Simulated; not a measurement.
# Computed properties of ZrO$_{2}$

ZrO2:
```
ZrO2
1.0
    3.58447     0.00000     0.00000
    0.00000     3.58447     0.00000
    0.00000     0.00000     5.17879
Zr O
2 4
Cartesian
  0.00000   0.00000   0.00000
  1.79223   1.79223   2.58940
  0.00000   1.79223   1.54769
  0.00000   1.79223   4.13709
  1.79223   0.00000   1.04170
  1.79223   0.00000   3.63110
```

Space group P4_2/nmc (No. 137); conventional cell a = 3.5845 Å, b = 3.5845 Å, c = 5.1788 Å, α = 90.00°, β = 90.00°, γ = 90.00°.

Method: plane-wave PAW PBEsol. Geometry: relaxed at this level of theory. Other levels are named where they apply.

**Cell and energy**

```
Property                                                      Result
-----------------------------------------------------  -------------
Volume per atom                                             11.09 Å³
Density                                                   6.15 g/cm³
Formation energy from the elements (no fitted shifts)  -3.45 eV/atom
```

**Electronic structure**

```
Quantity                                                                           Result
------------------------------------------------  ---------------------------------------
Band gap                                                               4.00 eV (indirect)
Valence-band maximum                              on the M–Γ line, 57 % of the way from M
Conduction-band minimum                                                              at Γ
Smallest direct gap on the standard path                                          4.12 eV
Electron effective mass                             0.57, 0.57, 2.1 mₑ (principal values)
Electron effective mass with spin–orbit coupling    0.57, 0.57, 2.1 mₑ (principal values)
Hole effective mass                                   0.69, 2.3, 14 mₑ (principal values)
Hole effective mass with spin–orbit coupling          0.69, 2.3, 10 mₑ (principal values)
HSE06 gap on the PBEsol cell                                                      5.73 eV
Gap with spin–orbit coupling                                                      4.00 eV
```

**Mechanics**

```
Property                                                                                                  Result
--------------------------------------------  ------------------------------------------------------------------
Bulk modulus (Birch–Murnaghan fit)                                                                       181 GPa
Pressure derivative B′                                                                                       5.9
Elastic constants (relaxed ions, GPa)         C11 = 371, C12 = 224, C13 = 65.3, C33 = 307, C44 = 31.6, C66 = 169
Mechanical stability                                                      stable (all eigenvalues of C positive)
Hill bulk and shear moduli                                                                      190 and 74.3 GPa
Young's modulus                                                                                          197 GPa
Poisson's ratio                                                                                             0.33
Debye temperature from the elastic constants                                                               520 K
```

**Dielectric response**

```
Quantity                                                                     Result
--------------------------------------------------------  -------------------------
Electronic dielectric constant ε∞ (DFPT)                  5.79 (xx = yy), 5.17 (zz)
Static dielectric constant ε0 (ions relaxed, cell fixed)  67.9 (xx = yy), 19.5 (zz)
Born charges (a third of the trace)                             Zr +5.50, O -2.75 e
```

**Phonons**

```
Quantity                                                                  Result
--------------------------------------------------  ----------------------------
Highest zone-centre frequency (without LO–TO term)                      639 cm⁻¹
Zone-centre stability                                     no imaginary mode at Γ
Dynamical stability on the path                     stable (no imaginary branch)
Zero-point energy                                                  67.4 meV/atom
Vibrational entropy at 300 K                             18.7 J/(K·mol of atoms)
```

Measured values beside these (the calculation is for a static lattice, so differences also hold thermal and zero-point effects unless the basis says static lattice):

| quantity | measured | PBEsol | basis and source |
|---|---|---|---|
| ε∞ | 4.90 | 5.58 | temperature not stated; as given in Matteo Gerosa, Carlo Enrico Bottani, Lucia Caramella et al., Physical Review B (2015), arXiv:1508.02174 |

This is a known high-temperature phase of the composition, computed here at zero pressure and temperature. The PBEsol relaxation kept the symmetry of its start. No spin polarisation was allowed. The references are the lowest solids computed at this level, not always the standard phases (solids in place of the gases). Scalar-relativistic: spin–orbit coupling is off unless named, which matters more the heavier the elements.

Potentials: the earlier of the program's two PAW sets. The files were generated under PBE; for other functionals the program regenerates the frozen cores, and for LDA and PBEsol the local potential too.
